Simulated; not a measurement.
Mg2Sn:
Space group Fm-3m (No. 225); a = b = c = 6.816 Å, α = β = γ = 90.00°

| atom | site | symmetry | x | y | z |
|---|---|---|---|---|---|
| Mg | 8c | -43m | 0.2500 | 0.2500 | 0.2500 |
| Sn | 4a | m-3m | 0.0000 | 0.0000 | 0.0000 |
(The calculation used a cell of 3 atoms; values per cell refer to that cell.)

Relaxed with PBE.

### Question
Decompose the optical modes at the zone centre into irreducible representations, and say which are infrared and Raman allowed.

### Answer
Point group m-3m: Γ_opt = T1u + T2g. Infrared: T1u. Raman: T2g.

### Question
Assign frequencies (DFPT, DFT-PBE with PAW potentials).

### Answer
T1u 183, T2g 207 cm⁻¹.

The cell was relaxed with PBE under the symmetry of its start; of distortions, only those at the zone centre were tested. The measured gap is 0.36 eV (indirect, Γ–X; temperature not stated; as given in Byungki Ryu, Sungjin Park, Eun-Ae Choi et al., Journal of the Korean Physical Society (2019), arXiv:1905.06140), which this level misses. As this level gives no gap, phonon frequencies hold no LO–TO term and depend on the k-mesh and smearing (Fermi–Dirac, 0.1 eV here). Scalar-relativistic: spin–orbit coupling is off unless named, which matters more the heavier the elements.

Potentials: the later of the program's two PAW sets.
